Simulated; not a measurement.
# BNH (quartet): correlated methods under varied settings at scale of all distances = 1.000

What do other methods and options give for BNH (quartet) at this geometry, and how long do they take?

Program: an electronic-structure code, Gaussian basis. Level of theory: the settings change from run to run. These are calculated values, not measurements.

13 further runs of the same task are left out: 1 for a mislabelled method, 10 that didn't finish, 2 set aside as unsound or not needed.

### Step 1. The system

The geometry derives from a PBE0/def2-TZVP stationary point (not a proven minimum). All distances are scaled together.

3 atoms, charge 0, spin multiplicity 4.

Atoms are counted from 1 here; the program's logs count them from 0.

Bond lengths: B1–N2 1.465 Å, N2–H3 1.030 Å. Angles: B1–N2–H3 111.7°.

Geometry (Å):

```xyz
3
charge 0, multiplicity 4
B     0.0000    0.0798    0.8638
N     0.0000   -0.1176   -0.5879
H     0.0000    0.7790   -1.0947
```

### Step 2. CCSD on UHF/cc-pVDZ

in.yaml

```yaml
crystal:
  periodic: [false, false, false]
  atoms:
    - {symbol: B, position_ang: [0.000000, 0.079752, 0.863775]}
    - {symbol: N, position_ang: [0.000000, -0.117617, -0.587927]}
    - {symbol: H, position_ang: [0.000000, 0.779045, -1.094669]}
basis:
  gaussian: {orbitals: cc-pVDZ}
magnetization: {spin_polarized: true, initial_magnetization: 3}
correlation: {method: ccsd, electrons: all, diis_vectors: 12}
scf: {lower_state_search: off}
output: {forces: true}
```

Run with:

```bash
> dft run in.yaml --threads 1 --pin off --events-out ev --progress --plain --max-ram 2393MiB
```

The program printed, cut to the lines that bear on the results:

```text
Functional definition: HF
  name "HF"
  cite "Fock, Z. Phys. 61, 126 (1930) doi:10.1007/BF01340294"
  parent pbe
[...]
313 factors; integrals over basis functions are off by at most 1.1e-3 eV
[...]
mean field -2164.35943702 eV, -79.5387422551 hartree, gradient 3.5e-6 eV, S^2 3.756361; 0 other end points of the search recorded, 0 dependent functions left out
reference -2164.35943702 eV, -79.5387422551 hartree; 8, 5 occupied and 25, 28 virtual orbitals, 313 factors
second order -4.60585528 eV of doubles, -0.00000000 eV of singles
cycle   1  -5.01331532 eV  change   -4.1e-1 eV  update   5.8e-2
[...]
cycle   6  -5.24337708 eV  change  -9.2e-10 eV  update   1.3e-9
[...]
Total energy: -2169.60281410 eV, -79.7314328086 hartree
Atom 0 at     0.000000     0.079752     0.863775 Å, force     0.000000     0.173388     0.655938 eV/Å
Atom 1 at     0.000000    -0.117617    -0.587927 Å, force    -0.000000    -0.561518    -0.572923 eV/Å
Atom 2 at     0.000000     0.779045    -1.094669 Å, force     0.000000     0.388130    -0.083014 eV/Å
Dipole moment:    -0.000000     0.259064    -0.122267 e Å
Checks for a lower state left out: starts, cluster_reference, orbital_swaps, neighbouring_geometries, increment
```

Run time: 3 s. Hardware: 1 thread of Arm Neoverse V1, shared host.

From the report: ⟨S²⟩ of the determinant 3.756 (pure quartet: 3.75); correlation -5.2434 eV; T1 0.019; largest double amplitude 0.04.

### Step 3. HF/def2-SVPD

in.yaml

```yaml
crystal:
  periodic: [false, false, false]
  atoms:
    - {symbol: B, position_ang: [0.000000, 0.079752, 0.863775]}
    - {symbol: N, position_ang: [0.000000, -0.117617, -0.587927]}
    - {symbol: H, position_ang: [0.000000, 0.779045, -1.094669]}
basis:
  gaussian: {orbitals: def2-SVPD}
magnetization: {spin_polarized: false, initial_magnetization: 3}
hamiltonian: {xc: hf}
scf: {lower_state_search: full}
output: {forces: true, orbitals: {seedname: orbitals}}
```

Launched as before.

The program printed, cut to the lines that bear on the results:

```text
Functional definition: HF
  name "HF"
  cite "Fock, Z. Phys. 61, 126 (1930) doi:10.1007/BF01340294"
  parent pbe
[...]
472 factors; integrals over basis functions are off by at most 1.3e-3 eV
[...]
mean field -2162.48906451 eV, -79.4700073332 hartree, gradient 6.0e-6 eV, S^2 3.750000; 9 other end points of the search recorded, 0 dependent functions left out
[...]
reference -2162.48906451 eV, -79.4700073332 hartree; 8, 5 occupied and 40, 43 virtual orbitals, 472 factors
Total energy: -2162.48906451 eV, -79.4700073332 hartree
Atom 0 at     0.000000     0.079752     0.863775 Å, force    -0.000000    -0.072820    -0.158086 eV/Å
Atom 1 at     0.000000    -0.117617    -0.587927 Å, force     0.000000     0.781218    -0.159160 eV/Å
Atom 2 at     0.000000     0.779045    -1.094669 Å, force    -0.000000    -0.708398     0.317246 eV/Å
Dipole moment:    -0.000000     0.296125    -0.023172 e Å
```

It took 0.9 s on 1 thread of Arm Neoverse V1, shared host.

### Step 4. NEVPT2(3,9)/cc-pVDZ

Changes to in.yaml since step 3:

```diff
@@ -7,6 +7,6 @@
 basis:
-  gaussian: {orbitals: def2-SVPD}
+  gaussian: {orbitals: cc-pVDZ}
 magnetization: {spin_polarized: false, initial_magnetization: 3}
-hamiltonian: {xc: hf}
+correlation: {method: sc_nevpt2, electrons: valence, active_space: {window: {electrons: 3, orbitals: 9}}}
 scf: {lower_state_search: full}
-output: {forces: true, orbitals: {seedname: orbitals}}
+output: {forces: true}
```

The command is unchanged.

The program printed, cut to the lines that bear on the results:

```text
Functional definition: HF
  name "HF"
  cite "Fock, Z. Phys. 61, 126 (1930) doi:10.1007/BF01340294"
  parent pbe
[...]
313 factors; integrals over basis functions are off by at most 1.1e-3 eV
[...]
mean field -2164.25712447 eV, -79.5349823379 hartree, gradient 2.5e-6 eV, S^2 3.750000; 17 other end points of the search recorded, 0 dependent functions left out
reference -2164.25712447 eV, -79.5349823379 hartree; 8, 5 occupied and 25, 28 virtual orbitals, 313 factors
state -2164.44507547 eV, -79.5418894100 hartree
state -2164.44507547 eV, -79.5418894100 hartree; corrected -2169.06722736 eV, -79.7117503587 hartree
[...]
Total energy: -2169.06722736 eV, -79.7117503587 hartree
Atom 0 at     0.000000     0.079752     0.863775 Å, force     0.000000     0.176397     0.504317 eV/Å
Atom 1 at     0.000000    -0.117617    -0.587927 Å, force    -0.000000    -0.424968    -0.538418 eV/Å
Atom 2 at     0.000000     0.779045    -1.094669 Å, force     0.000000     0.248571     0.034101 eV/Å
Dipole moment:     0.004160     0.271436    -0.113463 e Å
```

Run time: 3.2 s. Hardware: 1 thread of Arm Neoverse V1, shared host.

From the report: 84 determinants; active occupations 1.00, 1.00, 1.00, 0.00, 0.00, 0.00, 0.00, 0.00, 0.00.

### Step 5. CASSCF(11,8)/6-31G*

in.yaml

```yaml
crystal:
  periodic: [false, false, false]
  atoms:
    - {symbol: B, position_ang: [0.000000, 0.079752, 0.863775]}
    - {symbol: N, position_ang: [0.000000, -0.117617, -0.587927]}
    - {symbol: H, position_ang: [0.000000, 0.779045, -1.094669]}
basis:
  gaussian: {orbitals: "6-31G*"}
magnetization: {spin_polarized: false, initial_magnetization: 3}
correlation: {active_space: {window: {electrons: 11, orbitals: 8}, states: [{multiplicity: 4, weights: [1, 0.5, 1, 0.5]}], root: 1}}
```

Launched as before.

The program printed:

```text
Functional definition: HF
  name "HF"
  cite "Fock, Z. Phys. 61, 126 (1930) doi:10.1007/BF01340294"
  parent pbe
  exchange = exact_x
  correlation = 0
555 factors; integrals over basis functions are off by at most 2.4e-7 eV
mean field evaluation 1: about -2162.3970 eV, gradient 1.2e1 eV
mean field evaluation 2: about -2162.3978 eV, gradient 1.2e1 eV
mean field evaluation 4: about -2163.9174 eV, gradient 1.5e0 eV
mean field evaluation 8: about -2163.9613 eV, gradient 9.7e-2 eV
mean field evaluation 16: about -2163.6795 eV, gradient 3.4e-2 eV
mean field evaluation 32: about -2163.8438 eV, gradient 1.1e0 eV
mean field evaluation 64: about -2163.8614 eV, gradient 1.7e0 eV
mean field -2163.96143659 eV, -79.5241160090 hartree, gradient 3.9e-6 eV, S^2 3.750000; 12 other end points of the search recorded, 0 dependent functions left out
reference -2163.96143659 eV, -79.5241160090 hartree; 8, 5 occupied and 24, 27 virtual orbitals, 555 factors
state -2164.12473123 eV, -79.5301169764 hartree
state -2163.85296721 eV, -79.5201298326 hartree
state -2163.16100941 eV, -79.4947008527 hartree
state -2162.09067570 eV, -79.4553668143 hartree
Total energy: -2163.85296721 eV, -79.5201298326 hartree
```

It took 1.5 s on 1 thread of Arm Neoverse V1, shared host.

From the report: 560 determinants; active occupations (of the averaged states) 2.00, 2.00, 2.00, 1.53, 1.46, 1.00, 0.64, 0.38.

### Step 6. CCSDT(Q) on ROHF/cc-pVDZ

in.yaml

```yaml
crystal:
  periodic: [false, false, false]
  atoms:
    - {symbol: B, position_ang: [0.000000, 0.079752, 0.863775]}
    - {symbol: N, position_ang: [0.000000, -0.117617, -0.587927]}
    - {symbol: H, position_ang: [0.000000, 0.779045, -1.094669]}
basis:
  gaussian: {orbitals: cc-pVDZ}
magnetization: {spin_polarized: false, initial_magnetization: 3}
correlation: {method: ccsdt_q, electrons: outside_noble_gas}
accuracy: high
scf: {lower_state_search: full}
output: {forces: true}
```

The command is unchanged.

The program printed, cut to the lines that bear on the results:

```text
Functional definition: HF
  name "HF"
  cite "Fock, Z. Phys. 61, 126 (1930) doi:10.1007/BF01340294"
  parent pbe
[...]
686 factors; integrals over basis functions are off by at most 2.6e-9 eV
[...]
mean field -2164.25715360 eV, -79.5349834087 hartree, gradient 1.6e-8 eV, S^2 3.750000; 18 other end points of the search recorded, 0 dependent functions left out
[...]
determinant -2164.25715360 eV, -79.5349834087 hartree, with singles and doubles -2169.51181346 eV, -79.7280885968 hartree
determinant -2163.98242869 eV, -79.5248874543 hartree, with singles and doubles -2169.21156639 eV, -79.7170547202 hartree
determinant -2163.38894680 eV, -79.5030773970 hartree, with singles and doubles -2168.73333768 eV, -79.6994801394 hartree
determinant -2162.29795720 eV, -79.4629842688 hartree, with singles and doubles -2167.53052261 eV, -79.6552775009 hartree
[...]
determinant -2163.98242869 eV, -79.5248874543 hartree, with singles and doubles -2169.21902129 eV, -79.7173286830 hartree
2 core orbitals not correlated: weight in the atoms' cores, before any rotation towards them, 1.000 or more for the frozen orbitals, at most 0.000 for the correlated occupied ones
reference -2164.25715360 eV, -79.5349834087 hartree; 6, 3 occupied and 25, 28 virtual orbitals, 686 factors
second order -4.55348269 eV of doubles, -0.06957934 eV of singles
cycle   1  -5.03162201 eV  change   -4.1e-1 eV  update   6.4e-2
[...]
cycle  35  -5.42420610 eV  change  -5.5e-10 eV  update  4.1e-10
perturbative correction -0.01010292 eV, -0.0003712754 hartree
[...]
Total energy: -2169.69146262 eV, -79.7346905816 hartree
Atom 0 at     0.000000     0.079752     0.863775 Å, force    -0.000000     0.190995     0.821331 eV/Å
Atom 1 at     0.000000    -0.117617    -0.587927 Å, force    -0.000000    -0.699447    -0.662417 eV/Å
Atom 2 at     0.000000     0.779045    -1.094669 Å, force     0.000000     0.508452    -0.158914 eV/Å
Dipole moment:    -0.000000     0.251694    -0.142666 e Å
```

It took 1.7 min on 1 thread of Arm Neoverse V1, shared host; peak memory 1.2 GiB.

From the report: correlation -5.4343 eV; T1 0.028; largest double amplitude 0.08.

### Step 7. All runs side by side


```
                                             level         correlated  functions  energy (eV)  from UCCSDT(Q) (meV)     time
                               CCSD on UHF/cc-pVDZ                all         33   -2169.6028                            3 s
                                      HF/def2-SVPD                            48   -2162.4891                          0.9 s
                               NEVPT2(3,9)/cc-pVDZ            valence         33   -2169.0672                          3.2 s
CASSCF(11,8)/6-31G* (excited root 1 of an average)                            32   -2163.8530                          1.5 s
                          CCSDT(Q) on ROHF/cc-pVDZ  outside noble gas         33   -2169.6915                   1.9  1.7 min
```

### Step 8. What came out

| quantity | value |
| --- | --- |
| runs | 5 |
| quickest | HF/def2-SVPD, 0.9 s |
| slowest | CCSDT(Q) on ROHF/cc-pVDZ, 1.7 min |

Total energies in different bases, with other cores or another treatment of relativity can't be set against each other. CCSDT(Q) on ROHF/cc-pVDZ took 115 times as long as HF/def2-SVPD; the jobs differ in more than the method.
